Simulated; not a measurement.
System: SiO, charge 0, singlet. SiO (oxosilicon, SMILES [O+]#[Si-]).
B3LYP-D3(BJ)/def2-TZVP minimum from the program:
```
Si
O 1 1.5131
```
Charge 0, spin multiplicity 1.

Total energies in hartree. Open shells are spin-unrestricted; no spin-orbit coupling. Correlated methods leave the cores frozen. No relativity. The T1 diagnostic of OSi ([O+]#[Si-], singlet) reaches 0.030 in the sets run.

```tsv
species	HF/cc-pV(T+d)Z	CCSD(T)/cc-pV(T+d)Z	HF/cc-pV(Q+d)Z	CCSD(T)/cc-pV(Q+d)Z	CCSDT(Q)/cc-pV(Q+d)Z
1: SiO (oxosilicon, SMILES [O+]#[Si-])	-363.84295	-364.19893	-363.85217	-364.23098	-364.23278
2: Si (triplet)	-288.85649	-288.93344	-288.85845	-288.93781	-288.93861
3: O (triplet)	-74.81176	-74.97396	-74.81729	-74.99357	-74.99396
```

Question: Work out the enthalpy of formation at 298 K (by atomisation, with harmonic B3LYP-D3(BJ) thermal terms and the atoms' measured values of the G2/97 table; no spin-orbit terms) in kcal/mol: take Hartree-Fock from cc-pV(Q+d)Z, extrapolate the CCSD(T) correlation energy as X^-3 (X = 3, 4), and add CCSDT(Q) - CCSD(T) in cc-pV(Q+d)Z. The further terms named in the bracket sum to +0.26720 hartree. 1 hartree = 627.51 kcal/mol.

Answer: 
Species 1: correlation (64·(-0.37881) - 27·(-0.35598))/37 = -0.39547; step -0.00180; E1 = -363.85217 + (-0.39547) + (-0.00180) = -364.24944
Species 2: correlation (64·(-0.07936) - 27·(-0.07695))/37 = -0.08112; step -0.00080; E2 = -288.85845 + (-0.08112) + (-0.00080) = -288.94037
Species 3: correlation (64·(-0.17628) - 27·(-0.16220))/37 = -0.18655; step -0.00039; E3 = -74.81729 + (-0.18655) + (-0.00039) = -75.00423
+1·E1 -1·E2 -1·E3 +0.26720 = -0.03764 hartree = -23.6 kcal/mol. Measured: -24.6 kcal/mol, -102.9 kJ/mol (G2/97 table in ASE (Curtiss et al.)); atomic spin-orbit terms, which the calculations lack, would raise the computed values. The composite differs from it by +1.0 kcal/mol; core, relativistic and spin-orbit terms are not in it.
